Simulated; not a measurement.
**AlBH2 (singlet): correlated methods under varied settings at scale of all distances = 1.099**

What do other methods and options give for AlBH2 (singlet) at this geometry, and how long do they take?

The runs use an electronic-structure code, Gaussian basis; the settings change from run to run.

13 further runs of the same task are left out: 1 for a mislabelled method, 10 that didn't finish, 2 set aside as unsound or not needed.

## (1) The system

The geometry derives from a PBE0/def2-TZVP stationary point (not a proven minimum). All distances are scaled together.

4 atoms, charge 0, spin multiplicity 1.

Atoms are counted from 1 here; the program's logs count them from 0.

Bond lengths: B1–Al2 2.462 Å, B1–H3 1.325 Å, B1–H4 1.325 Å. Angles: Al2–B1–H3 123.6°, Al2–B1–H4 123.6°, H3–B1–H4 112.9°.

As a file:

```tsv
atom	x (Å)	y (Å)	z (Å)
B1	0.0000	0.0000	1.6318
Al2	0.0000	0.0000	-0.8305
H3	0.0000	1.1045	2.3644
H4	0.0000	-1.1045	2.3644
```

## (2) CCSD on UHF/6-31G

in.yaml

```yaml
crystal:
  periodic: [false, false, false]
  atoms:
    - {symbol: B, position_ang: [0.000000, 0.000000, 1.631779]}
    - {symbol: Al, position_ang: [0.000000, 0.000000, -0.830477]}
    - {symbol: H, position_ang: [0.000000, 1.104473, 2.364412]}
    - {symbol: H, position_ang: [0.000000, -1.104473, 2.364412]}
basis:
  gaussian: {orbitals: 6-31G}
magnetization: {spin_polarized: true, initial_magnetization: 0}
hamiltonian: {pseudopotentials: {relativity: scalar}}
correlation: {method: ccsd, electrons: outside_noble_gas}
scf: {lower_state_search: light}
```

On the command line:

```
> dft run in.yaml --threads 1 --pin off --events-out ev --progress --plain --max-ram 2393MiB
```

The log of the run (excerpt; [...] marks lines left out):

```text
Functional definition: HF
  name "HF"
  cite "Fock, Z. Phys. 61, 126 (1930) doi:10.1007/BF01340294"
  parent pbe
[...]
328 factors; integrals over basis functions are off by at most 3.1e-4 eV
[...]
mean field -7293.64239000 eV, -268.0364140241 hartree, gradient 2.2e-6 eV, S^2 0.331529; 10 other end points of the search recorded, 0 dependent functions left out
determinant -7293.64239000 eV, -268.0364140241 hartree, with singles and doubles -7296.56050382 eV, -268.1436527289 hartree
determinant -7292.66323462 eV, -268.0004307275 hartree, with singles and doubles -7295.57557617 eV, -268.1074573054 hartree
determinant -7292.13382265 eV, -267.9809751966 hartree, with singles and doubles -7294.75676381 eV, -268.0773665062 hartree
determinant -7293.60436761 eV, -268.0350167269 hartree, with singles and doubles -7296.59376636 eV, -268.1448751048 hartree
determinant -7293.64239000 eV, -268.0364140241 hartree, with singles and doubles -7296.59016704 eV, -268.1447428321 hartree
determinant -7293.60436761 eV, -268.0350167269 hartree, with singles and doubles -7296.59371241 eV, -268.1448731223 hartree
6 core orbitals not correlated: weight in the atoms' cores, before any rotation towards them, 1.000 or more for the frozen orbitals, at most 0.000 for the correlated occupied ones
reference -7293.60436761 eV, -268.0350167269 hartree; 4, 4 occupied and 16, 16 virtual orbitals, 328 factors
second order -2.14650236 eV of doubles, -0.00000000 eV of singles
cycle   1  -2.98934685 eV  change   -2.0e-6 eV  update   1.1e-6
Total energy: -7296.59371445 eV, -268.1448731973 hartree
Relativity: scalar
```

Run time: 0.9 s. Hardware: 1 thread of Arm Neoverse V2, shared host.

From the report: ⟨S²⟩ of the determinant 0.000 (pure singlet: 0.00); correlation -2.9893 eV; T1 0.013; largest double amplitude 0.08.

## (3) HF/cc-pVDZ

Changes to in.yaml since step 2:

```diff
@@ -8,6 +8,5 @@
 basis:
-  gaussian: {orbitals: 6-31G}
+  gaussian: {orbitals: cc-pVDZ}
 magnetization: {spin_polarized: true, initial_magnetization: 0}
-hamiltonian: {pseudopotentials: {relativity: scalar}}
-correlation: {method: ccsd, electrons: outside_noble_gas}
-scf: {lower_state_search: light}
+hamiltonian: {xc: hf}
+output: {forces: true, orbitals: {seedname: orbitals}}
```

Launched as before.

The log of the run (excerpt; [...] marks lines left out):

```text
Functional definition: HF
  name "HF"
  cite "Fock, Z. Phys. 61, 126 (1930) doi:10.1007/BF01340294"
  parent pbe
[...]
401 factors; integrals over basis functions are off by at most 1.1e-3 eV
[...]
mean field -7283.67959813 eV, -267.6702881760 hartree, gradient 1.4e-5 eV, S^2 0.486961; 7 other end points of the search recorded, 0 dependent functions left out
[...]
reference -7283.67959813 eV, -267.6702881760 hartree; 10, 10 occupied and 32, 32 virtual orbitals, 401 factors
Total energy: -7283.67959813 eV, -267.6702881760 hartree
Atom 0 at     0.000000     0.000000     1.631779 Å, force     0.000001    -0.000000     1.170475 eV/Å
Atom 1 at     0.000000     0.000000    -0.830477 Å, force    -0.000000     0.000000     1.371322 eV/Å
Atom 2 at     0.000000     1.104473     2.364412 Å, force    -0.000000    -1.741107    -1.270898 eV/Å
Atom 3 at     0.000000    -1.104473     2.364412 Å, force    -0.000000     1.741107    -1.270898 eV/Å
Dipole moment:     0.000000    -0.000000    -0.216493 e Å
```

It took 0.87 s on 1 thread of Arm Neoverse V2, shared host.

From the report: ⟨S²⟩ of the determinant 0.487 (pure singlet: 0.00).

## (4) BCCD/cc-pVDZ

Changes to in.yaml since step 3:

```diff
@@ -9,4 +9,4 @@
   gaussian: {orbitals: cc-pVDZ}
-magnetization: {spin_polarized: true, initial_magnetization: 0}
-hamiltonian: {xc: hf}
-output: {forces: true, orbitals: {seedname: orbitals}}
+magnetization: {spin_polarized: false}
+hamiltonian: {xc: {name: r2SCAN}}
+correlation: {method: bccd, electrons: outside_noble_gas}
```

Same command.

The log of the run (excerpt; [...] marks lines left out):

```text
Functional definition: r2SCAN
  name "r2SCAN"
  cite "Furness, Kaplan, Ning, Perdew & Sun, J. Phys. Chem. Lett. 11, 8208 (2020) doi:10.1021/acs.jpclett.0c02405"
  cite "Furness, Kaplan, Ning, Perdew & Sun, J. Phys. Chem. Lett. 11, 9248 (2020) doi:10.1021/acs.jpclett.0c03077"
  parent r2scan
[...]
401 factors; integrals over basis functions are off by at most 1.1e-3 eV
[...]
mean field -7301.00900807 eV, -268.3071322448 hartree, gradient 5.1e-7 eV, S^2 0.000000; 0 other end points of the search recorded, 0 dependent functions left out; unrestricted orbitals would lower it
6 core orbitals not correlated: weight in the atoms' cores, before any rotation towards them, 1.000 or more for the frozen orbitals, at most 0.000 for the correlated occupied ones
reference -7283.38894307 eV, -267.6596067994 hartree; 4, 4 occupied and 32, 32 virtual orbitals, 401 factors
second order -3.57078673 eV of doubles, -0.12046405 eV of singles
cycle   1  -4.34799419 eV  change   -6.6e-1 eV  update   7.6e-2
[...]
cycle  11  -4.65819466 eV  change   -3.2e-7 eV  update   8.3e-6
Total energy: -7288.04713773 eV, -267.8307922957 hartree
```

Run time: 2 s. Hardware: 1 thread of Arm Neoverse V2, shared host.

From the report: correlation -4.6582 eV; largest double amplitude 0.08.

## (5) CASCI(6,4)/6-31G*

Changes to in.yaml since step 4:

```diff
@@ -8,5 +8,5 @@
 basis:
-  gaussian: {orbitals: cc-pVDZ}
-magnetization: {spin_polarized: false}
-hamiltonian: {xc: {name: r2SCAN}}
-correlation: {method: bccd, electrons: outside_noble_gas}
+  gaussian: {orbitals: "6-31G*"}
+correlation: {active_space: {window: {electrons: 6, orbitals: 4}, fixed_orbitals: true, states: [{multiplicity: 1, weights: [1, 0.5, 0.5, 1]}]}}
+scf: {lower_state_search: off}
+output: {forces: true}
```

Launched as before.

The log of the run (excerpt; [...] marks lines left out):

```text
Functional definition: HF
  name "HF"
  cite "Fock, Z. Phys. 61, 126 (1930) doi:10.1007/BF01340294"
  parent pbe
[...]
668 factors; integrals over basis functions are off by at most 1.4e-7 eV
[...]
mean field -7283.06809026 eV, -267.6478156762 hartree, gradient 4.0e-6 eV, S^2 0.000000; 0 other end points of the search recorded, 0 dependent functions left out
reference -7283.06809026 eV, -267.6478156762 hartree; 10, 10 occupied and 28, 28 virtual orbitals, 668 factors
state -7283.16891369 eV, -267.6515208689 hartree
state -7280.99827539 eV, -267.5717513829 hartree
state -7278.57219336 eV, -267.4825945125 hartree
state -7276.00502909 eV, -267.3882529657 hartree
[...]
Total energy: -7279.65305905 eV, -267.5223155941 hartree
Atom 0 at     0.000000     0.000000     1.631779 Å, force    -0.000000     0.000000     1.792612 eV/Å
Atom 1 at     0.000000     0.000000    -0.830477 Å, force     0.000000     0.000000     1.721889 eV/Å
Atom 2 at     0.000000     1.104473     2.364412 Å, force     0.000000    -1.720039    -1.757250 eV/Å
Atom 3 at     0.000000    -1.104473     2.364412 Å, force    -0.000000     1.720039    -1.757250 eV/Å
Dipole moment:    -0.000000    -0.000000    -0.172296 e Å
Checks for a lower state left out: starts, cluster_reference, orbital_swaps, neighbouring_geometries, increment
```

It took 0.51 s on 1 thread of Arm Neoverse V2, shared host.

From the report: 6 determinants; active occupations (of the averaged states) 2.00, 1.65, 1.51, 0.84.

## (6) BCCD(T) on UHF/cc-pVDZ

in.yaml

```yaml
crystal:
  periodic: [false, false, false]
  atoms:
    - {symbol: B, position_ang: [0.000000, 0.000000, 1.631779]}
    - {symbol: Al, position_ang: [0.000000, 0.000000, -0.830477]}
    - {symbol: H, position_ang: [0.000000, 1.104473, 2.364412]}
    - {symbol: H, position_ang: [0.000000, -1.104473, 2.364412]}
basis:
  gaussian: {orbitals: cc-pVDZ}
magnetization: {spin_polarized: true, initial_magnetization: 0}
correlation: {method: bccd_t, electrons: outside_noble_gas}
```

Launched as before.

The log of the run (excerpt; [...] marks lines left out):

```text
Functional definition: HF
  name "HF"
  cite "Fock, Z. Phys. 61, 126 (1930) doi:10.1007/BF01340294"
  parent pbe
[...]
401 factors; integrals over basis functions are off by at most 1.1e-3 eV
[...]
mean field -7283.67959813 eV, -267.6702881760 hartree, gradient 3.7e-6 eV, S^2 0.486961; 13 other end points of the search recorded, 0 dependent functions left out
determinant -7283.67959813 eV, -267.6702881760 hartree, with singles and doubles -7288.03624385 eV, -267.8303919532 hartree
determinant -7282.76021076 eV, -267.6365013133 hartree, with singles and doubles -7286.94501102 eV, -267.7902898864 hartree
determinant -7282.16140701 eV, -267.6144956814 hartree, with singles and doubles -7286.14022203 eV, -267.7607144362 hartree
determinant -7280.75649616 eV, -267.5628661599 hartree, with singles and doubles -7284.67804850 eV, -267.7069805502 hartree
determinant -7280.18635438 eV, -267.5419138359 hartree, with singles and doubles -7284.85444602 eV, -267.7134630395 hartree
6 core orbitals not correlated: weight in the atoms' cores, before any rotation towards them, 1.000 or more for the frozen orbitals, at most 0.000 for the correlated occupied ones
reference -7283.67959813 eV, -267.6702881760 hartree; 4, 4 occupied and 32, 32 virtual orbitals, 401 factors
second order -3.20771760 eV of doubles, -0.00000000 eV of singles
cycle   1  -4.43165807 eV  change   -7.5e-2 eV  update   3.1e-2
[...]
cycle  17  -4.40802489 eV  change    4.7e-7 eV  update   2.6e-6
perturbative correction -0.11408663 eV, -0.0041926063 hartree
Total energy: -7288.20170966 eV, -267.8364727093 hartree
```

Run time: 3 s. Hardware: 1 thread of Arm Neoverse V2, shared host.

From the report: ⟨S²⟩ of the determinant 0.487 (pure singlet: 0.00); correlation -4.5221 eV; largest double amplitude 0.08.

## (7) BCCD on RHF/def2-mTZVP

Changes to in.yaml since step 6:

```diff
@@ -8,4 +8,4 @@
 basis:
-  gaussian: {orbitals: cc-pVDZ}
-magnetization: {spin_polarized: true, initial_magnetization: 0}
-correlation: {method: bccd_t, electrons: outside_noble_gas}
+  gaussian: {orbitals: def2-mTZVP}
+magnetization: {spin_polarized: false}
+correlation: {method: bccd, electrons: outside_noble_gas}
```

The command is unchanged.

The log of the run (excerpt; [...] marks lines left out):

```text
Functional definition: HF
  name "HF"
  cite "Fock, Z. Phys. 61, 126 (1930) doi:10.1007/BF01340294"
  parent pbe
[...]
439 factors; integrals over basis functions are off by at most 8.9e-4 eV
[...]
mean field -7283.61599333 eV, -267.6679507428 hartree, gradient 1.5e-6 eV, S^2 0.000000; 2 other end points of the search recorded, 0 dependent functions left out; unrestricted orbitals would lower it
6 core orbitals not correlated: weight in the atoms' cores, before any rotation towards them, 1.000 or more for the frozen orbitals, at most 0.000 for the correlated occupied ones
reference -7283.61599333 eV, -267.6679507428 hartree; 4, 4 occupied and 37, 37 virtual orbitals, 439 factors
second order -2.94069137 eV of doubles, -0.00000000 eV of singles
cycle   1  -3.51550235 eV  change   -5.7e-1 eV  update   7.9e-2
[...]
cycle  11  -3.82704755 eV  change    1.8e-6 eV  update   5.2e-6
Total energy: -7287.44304088 eV, -267.8085921460 hartree
```

Run time: 0.54 s. Hardware: 1 thread of Arm Neoverse V2, shared host.

From the report: correlation -3.8270 eV; largest double amplitude 0.07.

## (8) CCSD on RHF/6-31G

Changes to in.yaml since step 7:

```diff
@@ -8,4 +8,5 @@
 basis:
-  gaussian: {orbitals: def2-mTZVP}
+  gaussian: {orbitals: 6-31G}
 magnetization: {spin_polarized: false}
-correlation: {method: bccd, electrons: outside_noble_gas}
+correlation: {method: ccsd, electrons: outside_noble_gas}
+output: {forces: true}
```

Same command.

The log of the run (excerpt; [...] marks lines left out):

```text
Functional definition: HF
  name "HF"
  cite "Fock, Z. Phys. 61, 126 (1930) doi:10.1007/BF01340294"
  parent pbe
[...]
328 factors; integrals over basis functions are off by at most 3.1e-4 eV
[...]
mean field -7282.63636964 eV, -267.6319502361 hartree, gradient 1.2e-6 eV, S^2 0.000000; 0 other end points of the search recorded, 0 dependent functions left out; unrestricted orbitals would lower it
6 core orbitals not correlated: weight in the atoms' cores, before any rotation towards them, 1.000 or more for the frozen orbitals, at most 0.000 for the correlated occupied ones
reference -7282.63636964 eV, -267.6319502361 hartree; 4, 4 occupied and 16, 16 virtual orbitals, 328 factors
second order -2.14589069 eV of doubles, -0.00000000 eV of singles
cycle   1  -2.67823077 eV  change   -5.3e-1 eV  update   7.8e-2
[...]
cycle  12  -2.98897640 eV  change   -1.5e-6 eV  update   1.1e-6
[...]
Total energy: -7285.62534605 eV, -267.7417930930 hartree
Atom 0 at     0.000000     0.000000     1.631779 Å, force     0.000000    -0.000000     1.170849 eV/Å
Atom 1 at     0.000000     0.000000    -0.830477 Å, force    -0.000000    -0.000000     0.819837 eV/Å
Atom 2 at     0.000000     1.104473     2.364412 Å, force     0.000000    -1.491330    -0.995343 eV/Å
Atom 3 at     0.000000    -1.104473     2.364412 Å, force     0.000000     1.491330    -0.995343 eV/Å
Dipole moment:    -0.000000    -0.000000    -0.135365 e Å
```

It took 0.33 s on 1 thread of Arm Neoverse V2, shared host.

From the report: correlation -2.9890 eV; T1 0.013; largest double amplitude 0.08.

## (9) CCSD on RHF/cc-pVDZ

Changes to in.yaml since step 8:

```diff
@@ -8,5 +8,5 @@
 basis:
-  gaussian: {orbitals: 6-31G}
+  gaussian: {orbitals: cc-pVDZ}
 magnetization: {spin_polarized: false}
-correlation: {method: ccsd, electrons: outside_noble_gas}
-output: {forces: true}
+correlation: {method: ccsd, electrons: valence}
+scf: {lower_state_search: light}
```

Launched as before.

The log of the run (excerpt; [...] marks lines left out):

```text
Functional definition: HF
  name "HF"
  cite "Fock, Z. Phys. 61, 126 (1930) doi:10.1007/BF01340294"
  parent pbe
[...]
401 factors; integrals over basis functions are off by at most 1.1e-3 eV
[...]
mean field -7283.59249696 eV, -267.6670872668 hartree, gradient 1.3e-6 eV, S^2 0.000000; 0 other end points of the search recorded, 0 dependent functions left out; unrestricted orbitals would lower it
6 core orbitals not correlated: weight in the atoms' cores, before any rotation towards them, 1.000 or more for the frozen orbitals, at most 0.000 for the correlated occupied ones
reference -7283.59249696 eV, -267.6670872668 hartree; 4, 4 occupied and 32, 32 virtual orbitals, 401 factors
second order -3.44836235 eV of doubles, -0.00000000 eV of singles
cycle   1  -4.16246414 eV  change   -7.1e-1 eV  update   8.0e-2
[...]
cycle  11  -4.49862860 eV  change    3.1e-6 eV  update   7.8e-6
Total energy: -7288.09112555 eV, -267.8324088185 hartree
```

It took 0.33 s on 1 thread of Arm Neoverse V2, shared host.

From the report: correlation -4.4986 eV; T1 0.013; largest double amplitude 0.08.

## (10) BCCD on RHF/def2-mTZVP

Changes to in.yaml since step 9:

```diff
@@ -8,5 +8,4 @@
 basis:
-  gaussian: {orbitals: cc-pVDZ}
+  gaussian: {orbitals: def2-mTZVP}
 magnetization: {spin_polarized: false}
-correlation: {method: ccsd, electrons: valence}
-scf: {lower_state_search: light}
+correlation: {method: bccd, electrons: outside_noble_gas, diis_vectors: 1}
```

Same command.

The log of the run (excerpt; [...] marks lines left out):

```text
Functional definition: HF
  name "HF"
  cite "Fock, Z. Phys. 61, 126 (1930) doi:10.1007/BF01340294"
  parent pbe
[...]
439 factors; integrals over basis functions are off by at most 8.9e-4 eV
[...]
mean field -7283.61599333 eV, -267.6679507428 hartree, gradient 1.5e-6 eV, S^2 0.000000; 2 other end points of the search recorded, 0 dependent functions left out; unrestricted orbitals would lower it
6 core orbitals not correlated: weight in the atoms' cores, before any rotation towards them, 1.000 or more for the frozen orbitals, at most 0.000 for the correlated occupied ones
reference -7283.61599333 eV, -267.6679507428 hartree; 4, 4 occupied and 37, 37 virtual orbitals, 439 factors
second order -2.94069137 eV of doubles, -0.00000000 eV of singles
cycle   1  -3.51550235 eV  change   -5.7e-1 eV  update   7.9e-2
[...]
cycle  18  -3.82704619 eV  change   -2.4e-6 eV  update   6.4e-6
Total energy: -7287.44303953 eV, -267.8085920963 hartree
```

It took 0.63 s on 1 thread of Arm Neoverse V2, shared host.

From the report: correlation -3.8270 eV; largest double amplitude 0.07.

## (11) All runs side by side

Where basis and cores are those of an earlier RCCSDT(Q)/cc-pVDZ run (-7288.2346 eV), and the state is the same kind, the miss against it is given.

```tsv
level	correlated	functions	energy (eV)	from RCCSDT(Q) (meV)	time
CCSD on UHF/6-31G (relativity set)	outside noble gas	26	-7296.5937		0.9 s
HF/cc-pVDZ		42	-7283.6796	4555.0	0.87 s
BCCD/cc-pVDZ (on r2SCAN orbitals)	outside noble gas	42	-7288.0471	187.5	2 s
CASCI(6,4)/6-31G* (mean of several states)		38	-7279.6531		0.51 s
BCCD(T) on UHF/cc-pVDZ	outside noble gas	42	-7288.2017	32.9	3 s
BCCD on RHF/def2-mTZVP	outside noble gas	47	-7287.4430		0.54 s
CCSD on RHF/6-31G	outside noble gas	26	-7285.6253		0.33 s
CCSD on RHF/cc-pVDZ	valence	42	-7288.0911	143.5	0.33 s
BCCD on RHF/def2-mTZVP	outside noble gas	47	-7287.4430		0.63 s
```

## (12) Summary of results

```
quantity                        value
    runs                            9
quickest    CCSD on RHF/6-31G, 0.33 s
 slowest  BCCD(T) on UHF/cc-pVDZ, 3 s
```

What this shows: Total energies in different bases, with other cores or another treatment of relativity can't be set against each other. BCCD(T) on UHF/cc-pVDZ took 9 times as long as CCSD on RHF/6-31G; the jobs differ in more than the method. Among the correlated runs with a miss given, it spans +33 to +187 meV. Hartree-Fock, CASSCF and CASCI lack dynamic correlation by design. Cores frozen from Kohn-Sham orbitals shift the total energy.
